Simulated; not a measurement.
**Data sheet: SnS$_{2}$ (DFT)**

SnS₂:
```
CELL_PARAMETERS angstrom
      3.70241     0.00000     0.00000
     -1.85120     3.20638     0.00000
      0.00000     0.00000     6.98315
ATOMIC_POSITIONS crystal
  Sn 0.00000 0.00000 0.00000
  S  0.33333 0.66667 0.21168
  S  0.66667 0.33333 0.78832
```

Space group P-3m1 (No. 164), CdI2 type; conventional cell a = 3.7024 Å, b = 3.7024 Å, c = 6.9831 Å, α = 90.00°, β = 90.00°, γ = 120.00°.

Method: PBE in a plane-wave PAW code. Structure relaxed to zero pressure with the same functional. Other levels are named where they apply.

**Cell and energy**

```
Quantity                                                       Value
-----------------------------------------------------  -------------
Volume per atom                                             27.63 Å³
Density                                                   3.66 g/cm³
Formation energy from the elements (no fitted shifts)  -0.39 eV/atom
```

**Electronic structure**

```
Property                                                                                                                        Value
----------------------------------------  -------------------------------------------------------------------------------------------
Band gap                                                                                                           1.54 eV (indirect)
Valence-band maximum                      off the standard path, at k = (0.000, 0.151, -0.128) in fractions of the reciprocal vectors
Conduction-band minimum                                                                                   at L (3 equivalent valleys)
Smallest direct gap on the standard path                                                                                      1.80 eV
Electron effective mass                                                                          0.26, 0.74, 17 mₑ (principal values)
Hole effective mass                                                                               0.25, 2.1, 14 mₑ (principal values)
```

**Mechanics**

```
Item                                 Result
----------------------------------  -------
Bulk modulus (Birch–Murnaghan fit)  2.3 GPa
Pressure derivative B′                 12.9
```

Measured values beside these (the calculation is for a static lattice, so differences also hold thermal and zero-point effects unless the basis says static lattice):

```tsv
quantity	measured	PBE	basis and source
gap (eV)	2.18	1.54 (no spin–orbit coupling)	indirect; temperature not stated; as given in Joseph M. Gonzalez, Ivan I. Oleynik, Physical review. B. (2016), arXiv:1609.04381
a (Å)	3.646	3.702	room temperature; as given in arXiv:1803.05430
c (Å)	5.893	6.983 (so far off that another phase or state, or a fault of the measured value, is possible)	room temperature; as given in arXiv:1803.05430
ΔH_f (eV/atom)	-0.53	-0.39	room temperature; 298 K; as given in Yubo Zhang, Daniil A. Kitchaev, Julia Yang et al., npj Computational Materials (2018), doi:10.1038/s41524-018-0065-z
```

The cell was relaxed with PBE under the symmetry of its start. The volume lies over 15 % above that of the usual cell of this phase: another minimum, or an error of the functional. A crystal of weakly bound layers computed without a dispersion correction: the cell and the soft elastic constants depend strongly on that. The references are the lowest solids computed at this level, not always the standard phases. Spin–orbit coupling is left out wherever it is not named.

Potentials: the later of the program's two PAW sets.
